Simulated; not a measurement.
# BSiHO (triplet): wB97M-V, B2PLYP over vertical spin and charge gaps, def2-QZVPP

Aim: run BSiHO (triplet) with these functionals over vertical spin and charge gaps, and hold them against the top wave-function level at the same points.

Program: an electronic-structure code, Gaussian basis. Level of theory: def2-QZVPP, all electrons in the functionals, frozen cores in the correlation of double hybrids and RPA. These are calculated values, not measurements.

The runs, in order: wB97M-V, B2PLYP, at charge 0, triplet; charge 0, singlet; charge 0, quintet; charge 1, doublet; charge 1, quartet.

2 further runs of the same task are left out: 2 set aside as unsound or not needed.

### 1 The geometry

The geometry is a PBE0/def2-TZVP stationary point (not a proven minimum).

4 atoms, charge 0, spin multiplicity 3.

Atoms are counted from 1 here; the program's logs count them from 0.

Bond lengths: O1–B2 1.283 Å, O1–Si3 1.900 Å, B2–Si3 2.089 Å, B2–H4 1.185 Å. Angles: B2–O1–Si3 79.4°, O1–B2–Si3 63.4°, O1–B2–H4 146.8°, Si3–B2–H4 149.8°, O1–Si3–B2 37.1°.

No dispersion term is added; wB97M-V holds VV10 nonlocal correlation.

The geometry shown and the zero of energy belong to the point charge 0, triplet. The yardstick, UCCSD(T), and other wave-function levels (R restricted, U unrestricted, valence and pair active spaces) come from earlier runs.

### 2 wB97M-V, charge 0, triplet

Contents of in.yaml:

```yaml
crystal:
  periodic: [false, false, false]
  atoms:
    - {symbol: O, position_ang: [0.000000, -0.676845, 0.785054]}
    - {symbol: B, position_ang: [0.000000, 0.567200, 1.099112]}
    - {symbol: Si, position_ang: [0.000000, 0.118108, -0.941049]}
    - {symbol: H, position_ang: [0.000000, 1.369113, 1.971283]}
basis:
  gaussian: {orbitals: "def2-QZVPP.json"}
magnetization: {spin_polarized: true, initial_magnetization: 2}
hamiltonian: {xc: {name: wB97M-V}}
output: {orbitals: {seedname: orbitals}}
```

Launch:

```sh
$ dft run in.yaml --threads 1 --pin off --events-out ev --progress --plain --max-ram 2393MiB
```

Output:

```text
Functional definition: wB97M-V
  name "wB97M-V"
  cite "Mardirossian & Head-Gordon, J. Chem. Phys. 144, 214110 (2016) doi:10.1063/1.4952647"
  cite "Becke, J. Chem. Phys. 107, 8554 (1997) doi:10.1063/1.475007"
  cite "Vydrov & Van Voorhis, J. Chem. Phys. 133, 244103 (2010) doi:10.1063/1.3521275"
  # Of w^i u^j: cxij and so on, Table III.
  parameter omega = 0.3/bohr
  parameter cx = 0.15
  parameter cx01 = 1.007
  parameter cx10 = 0.259
  parameter css00 = 0.443
  parameter css04 = -1.437
  parameter css10 = -4.535
  parameter css20 = -3.390
  parameter css43 = 4.278
  parameter cos00 = 1.000
  parameter cos10 = 1.358
  parameter cos20 = 2.924
  parameter cos21 = -8.812
  parameter cos60 = -1.390
  parameter cos61 = 9.142
  parameter b = 6.0
  parameter c = 0.01
  gx(w, u) = 1 - cx + cx01*u + cx10*w
  gss(w, u) = css00 + css04*u^4 + css10*w + css20*w^2 + css43*w^4*u^3
  gos(w, u) = cos00 + cos10*w + (cos20 + cos21*u)*w^2 + (cos60 + cos61*u)*w^6
  exchange = spin_sum(e_x_unif_sr(omega)*gx(b97_w, b97_u_x)) + cx*exact_x_sr(omega) + exact_x_lr(omega)
  correlation = spin_sum(e_c_pw_mod_same_spin*gss(b97_w, b97_u_same))
      + integral(e_c_pw_mod_opposite_spin*gos(b97_w_opposite, b97_u_opposite)) + vv10(b, c)
790 factors; their error is unknown
193 factors; integrals over basis functions are off by at most 3.2e-5 eV
mean field evaluation 1: about -10609.8499 eV, gradient 3.8e1 eV
mean field evaluation 2: about -10601.3621 eV, gradient 6.2e1 eV
mean field evaluation 4: about -10615.5548 eV, gradient 1.8e0 eV
mean field evaluation 8: about -10615.6108 eV, gradient 1.7e-1 eV
mean field evaluation 16: about -10615.6143 eV, gradient 3.8e-3 eV
mean field -10615.61433479 eV, -390.1166312815 hartree, gradient 3.7e-5 eV, S^2 2.004400; 0 other end points of the search recorded, 0 dependent functions left out
reference -10615.61437974 eV, -390.1166329336 hartree; 15, 13 occupied and 199, 201 virtual orbitals, 790 factors
Total energy: -10615.61437974 eV, -390.1166329336 hartree
```

It took 19 s on 1 thread of Arm Neoverse V2, shared host; peak memory 0.57 GiB.

From the report: ⟨S²⟩ of the determinant 2.004 (pure triplet: 2.00).

### 3 wB97M-V, charge 0, singlet

in.yaml: that of step 2 with these lines changed.

```diff
@@ -9,3 +9,3 @@
   gaussian: {orbitals: "def2-QZVPP.json"}
-magnetization: {spin_polarized: true, initial_magnetization: 2}
+magnetization: {spin_polarized: true, initial_magnetization: 0}
 hamiltonian: {xc: {name: wB97M-V}}
```

Launched as before.

Output:

```text
Functional definition: wB97M-V
  name "wB97M-V"
  cite "Mardirossian & Head-Gordon, J. Chem. Phys. 144, 214110 (2016) doi:10.1063/1.4952647"
  cite "Becke, J. Chem. Phys. 107, 8554 (1997) doi:10.1063/1.475007"
  cite "Vydrov & Van Voorhis, J. Chem. Phys. 133, 244103 (2010) doi:10.1063/1.3521275"
  # Of w^i u^j: cxij and so on, Table III.
  parameter omega = 0.3/bohr
  parameter cx = 0.15
  parameter cx01 = 1.007
  parameter cx10 = 0.259
  parameter css00 = 0.443
  parameter css04 = -1.437
  parameter css10 = -4.535
  parameter css20 = -3.390
  parameter css43 = 4.278
  parameter cos00 = 1.000
  parameter cos10 = 1.358
  parameter cos20 = 2.924
  parameter cos21 = -8.812
  parameter cos60 = -1.390
  parameter cos61 = 9.142
  parameter b = 6.0
  parameter c = 0.01
  gx(w, u) = 1 - cx + cx01*u + cx10*w
  gss(w, u) = css00 + css04*u^4 + css10*w + css20*w^2 + css43*w^4*u^3
  gos(w, u) = cos00 + cos10*w + (cos20 + cos21*u)*w^2 + (cos60 + cos61*u)*w^6
  exchange = spin_sum(e_x_unif_sr(omega)*gx(b97_w, b97_u_x)) + cx*exact_x_sr(omega) + exact_x_lr(omega)
  correlation = spin_sum(e_c_pw_mod_same_spin*gss(b97_w, b97_u_same))
      + integral(e_c_pw_mod_opposite_spin*gos(b97_w_opposite, b97_u_opposite)) + vv10(b, c)
790 factors; their error is unknown
193 factors; integrals over basis functions are off by at most 3.2e-5 eV
mean field evaluation 1: about -10610.8217 eV, gradient 3.8e1 eV
mean field evaluation 2: about -10602.7006 eV, gradient 6.1e1 eV
mean field evaluation 4: about -10616.4892 eV, gradient 1.5e0 eV
mean field evaluation 8: about -10616.5059 eV, gradient 5.5e-2 eV
mean field evaluation 16: about -10616.5073 eV, gradient 1.3e-4 eV
mean field -10616.50732075 eV, -390.1494479105 hartree, gradient 3.3e-5 eV, S^2 0.000000; 2 other end points of the search recorded, 0 dependent functions left out
reference -10616.50736904 eV, -390.1494496849 hartree; 14, 14 occupied and 200, 200 virtual orbitals, 790 factors
Total energy: -10616.50736904 eV, -390.1494496849 hartree
```

Run time: 46 s. Hardware: 1 thread of Arm Neoverse V2, shared host; peak memory 0.74 GiB.

From the report: ⟨S²⟩ of the determinant 0.000 (pure singlet: 0.00).

From charge 0, triplet: -86.2 kJ/mol.

### 4 wB97M-V, charge 0, quintet

in.yaml: that of step 3 with these lines changed.

```diff
@@ -9,3 +9,3 @@
   gaussian: {orbitals: "def2-QZVPP.json"}
-magnetization: {spin_polarized: true, initial_magnetization: 0}
+magnetization: {spin_polarized: true, initial_magnetization: 4}
 hamiltonian: {xc: {name: wB97M-V}}
```

The command is unchanged.

Output:

```text
Functional definition: wB97M-V
  name "wB97M-V"
  cite "Mardirossian & Head-Gordon, J. Chem. Phys. 144, 214110 (2016) doi:10.1063/1.4952647"
  cite "Becke, J. Chem. Phys. 107, 8554 (1997) doi:10.1063/1.475007"
  cite "Vydrov & Van Voorhis, J. Chem. Phys. 133, 244103 (2010) doi:10.1063/1.3521275"
  # Of w^i u^j: cxij and so on, Table III.
  parameter omega = 0.3/bohr
  parameter cx = 0.15
  parameter cx01 = 1.007
  parameter cx10 = 0.259
  parameter css00 = 0.443
  parameter css04 = -1.437
  parameter css10 = -4.535
  parameter css20 = -3.390
  parameter css43 = 4.278
  parameter cos00 = 1.000
  parameter cos10 = 1.358
  parameter cos20 = 2.924
  parameter cos21 = -8.812
  parameter cos60 = -1.390
  parameter cos61 = 9.142
  parameter b = 6.0
  parameter c = 0.01
  gx(w, u) = 1 - cx + cx01*u + cx10*w
  gss(w, u) = css00 + css04*u^4 + css10*w + css20*w^2 + css43*w^4*u^3
  gos(w, u) = cos00 + cos10*w + (cos20 + cos21*u)*w^2 + (cos60 + cos61*u)*w^6
  exchange = spin_sum(e_x_unif_sr(omega)*gx(b97_w, b97_u_x)) + cx*exact_x_sr(omega) + exact_x_lr(omega)
  correlation = spin_sum(e_c_pw_mod_same_spin*gss(b97_w, b97_u_same))
      + integral(e_c_pw_mod_opposite_spin*gos(b97_w_opposite, b97_u_opposite)) + vv10(b, c)
790 factors; their error is unknown
193 factors; integrals over basis functions are off by at most 3.2e-5 eV
mean field evaluation 1: about -10606.2410 eV, gradient 3.0e1 eV
mean field evaluation 2: about -10603.5852 eV, gradient 4.3e1 eV
mean field evaluation 4: about -10610.3628 eV, gradient 1.8e0 eV
mean field evaluation 8: about -10610.4765 eV, gradient 1.7e-1 eV
mean field evaluation 16: about -10610.4794 eV, gradient 1.1e-3 eV
mean field -10610.47936154 eV, -389.9279244952 hartree, gradient 5.2e-5 eV, S^2 6.004509; 1 other end points of the search recorded, 0 dependent functions left out
reference -10610.47940368 eV, -389.9279260439 hartree; 16, 12 occupied and 198, 202 virtual orbitals, 790 factors
Total energy: -10610.47940368 eV, -389.9279260439 hartree
```

It took 22 s on 1 thread of Arm Neoverse V2, shared host; peak memory 0.58 GiB.

From the report: ⟨S²⟩ of the determinant 6.005 (pure quintet: 6.00).

From charge 0, triplet: +495.4 kJ/mol.

### 5 wB97M-V, charge 1, doublet

in.yaml: that of step 4 with these lines changed.

```diff
@@ -9,3 +9,4 @@
   gaussian: {orbitals: "def2-QZVPP.json"}
-magnetization: {spin_polarized: true, initial_magnetization: 4}
+total_charge: 1
+magnetization: {spin_polarized: true, initial_magnetization: 1}
 hamiltonian: {xc: {name: wB97M-V}}
```

Same command.

Output:

```text
Functional definition: wB97M-V
  name "wB97M-V"
  cite "Mardirossian & Head-Gordon, J. Chem. Phys. 144, 214110 (2016) doi:10.1063/1.4952647"
  cite "Becke, J. Chem. Phys. 107, 8554 (1997) doi:10.1063/1.475007"
  cite "Vydrov & Van Voorhis, J. Chem. Phys. 133, 244103 (2010) doi:10.1063/1.3521275"
  # Of w^i u^j: cxij and so on, Table III.
  parameter omega = 0.3/bohr
  parameter cx = 0.15
  parameter cx01 = 1.007
  parameter cx10 = 0.259
  parameter css00 = 0.443
  parameter css04 = -1.437
  parameter css10 = -4.535
  parameter css20 = -3.390
  parameter css43 = 4.278
  parameter cos00 = 1.000
  parameter cos10 = 1.358
  parameter cos20 = 2.924
  parameter cos21 = -8.812
  parameter cos60 = -1.390
  parameter cos61 = 9.142
  parameter b = 6.0
  parameter c = 0.01
  gx(w, u) = 1 - cx + cx01*u + cx10*w
  gss(w, u) = css00 + css04*u^4 + css10*w + css20*w^2 + css43*w^4*u^3
  gos(w, u) = cos00 + cos10*w + (cos20 + cos21*u)*w^2 + (cos60 + cos61*u)*w^6
  exchange = spin_sum(e_x_unif_sr(omega)*gx(b97_w, b97_u_x)) + cx*exact_x_sr(omega) + exact_x_lr(omega)
  correlation = spin_sum(e_c_pw_mod_same_spin*gss(b97_w, b97_u_same))
      + integral(e_c_pw_mod_opposite_spin*gos(b97_w_opposite, b97_u_opposite)) + vv10(b, c)
790 factors; their error is unknown
193 factors; integrals over basis functions are off by at most 3.2e-5 eV
mean field evaluation 1: about -10591.2058 eV, gradient 6.9e1 eV
mean field evaluation 2: about -10512.8019 eV, gradient 1.4e2 eV
mean field evaluation 4: about -10608.4915 eV, gradient 3.1e0 eV
mean field evaluation 8: about -10608.5696 eV, gradient 1.9e-1 eV
mean field evaluation 16: about -10608.5722 eV, gradient 3.8e-3 eV
mean field -10608.57220048 eV, -389.8578376191 hartree, gradient 7.9e-5 eV, S^2 0.753174; 0 other end points of the search recorded, 0 dependent functions left out
reference -10608.57224645 eV, -389.8578393085 hartree; 14, 13 occupied and 200, 201 virtual orbitals, 790 factors
Total energy: -10608.57224645 eV, -389.8578393085 hartree
```

Run time: 19 s. Hardware: 1 thread of Arm Neoverse V2, shared host; peak memory 0.57 GiB.

From the report: ⟨S²⟩ of the determinant 0.753 (pure doublet: 0.75).

From charge 0, triplet: +679.5 kJ/mol.

### 6 wB97M-V, charge 1, quartet

in.yaml: that of step 5 with these lines changed.

```diff
@@ -10,3 +10,3 @@
 total_charge: 1
-magnetization: {spin_polarized: true, initial_magnetization: 1}
+magnetization: {spin_polarized: true, initial_magnetization: 3}
 hamiltonian: {xc: {name: wB97M-V}}
```

Same command.

Output:

```text
Functional definition: wB97M-V
  name "wB97M-V"
  cite "Mardirossian & Head-Gordon, J. Chem. Phys. 144, 214110 (2016) doi:10.1063/1.4952647"
  cite "Becke, J. Chem. Phys. 107, 8554 (1997) doi:10.1063/1.475007"
  cite "Vydrov & Van Voorhis, J. Chem. Phys. 133, 244103 (2010) doi:10.1063/1.3521275"
  # Of w^i u^j: cxij and so on, Table III.
  parameter omega = 0.3/bohr
  parameter cx = 0.15
  parameter cx01 = 1.007
  parameter cx10 = 0.259
  parameter css00 = 0.443
  parameter css04 = -1.437
  parameter css10 = -4.535
  parameter css20 = -3.390
  parameter css43 = 4.278
  parameter cos00 = 1.000
  parameter cos10 = 1.358
  parameter cos20 = 2.924
  parameter cos21 = -8.812
  parameter cos60 = -1.390
  parameter cos61 = 9.142
  parameter b = 6.0
  parameter c = 0.01
  gx(w, u) = 1 - cx + cx01*u + cx10*w
  gss(w, u) = css00 + css04*u^4 + css10*w + css20*w^2 + css43*w^4*u^3
  gos(w, u) = cos00 + cos10*w + (cos20 + cos21*u)*w^2 + (cos60 + cos61*u)*w^6
  exchange = spin_sum(e_x_unif_sr(omega)*gx(b97_w, b97_u_x)) + cx*exact_x_sr(omega) + exact_x_lr(omega)
  correlation = spin_sum(e_c_pw_mod_same_spin*gss(b97_w, b97_u_same))
      + integral(e_c_pw_mod_opposite_spin*gos(b97_w_opposite, b97_u_opposite)) + vv10(b, c)
790 factors; their error is unknown
193 factors; integrals over basis functions are off by at most 3.2e-5 eV
mean field evaluation 1: about -10584.6069 eV, gradient 6.8e1 eV
mean field evaluation 2: about -10475.5551 eV, gradient 1.5e2 eV
mean field evaluation 4: about -10604.3303 eV, gradient 5.0e0 eV
mean field evaluation 8: about -10604.6693 eV, gradient 3.2e-1 eV
mean field evaluation 16: about -10604.6746 eV, gradient 3.8e-3 eV
mean field -10604.67458806 eV, -389.7146030046 hartree, gradient 6.7e-5 eV, S^2 3.755114; 0 other end points of the search recorded, 0 dependent functions left out
reference -10604.67463347 eV, -389.7146046734 hartree; 15, 12 occupied and 199, 202 virtual orbitals, 790 factors
Total energy: -10604.67463347 eV, -389.7146046734 hartree
```

It took 19 s on 1 thread of Arm Neoverse V2, shared host; peak memory 0.57 GiB.

From the report: ⟨S²⟩ of the determinant 3.755 (pure quartet: 3.75).

From charge 0, triplet: +1055.5 kJ/mol.

[end of part 1 of 2]
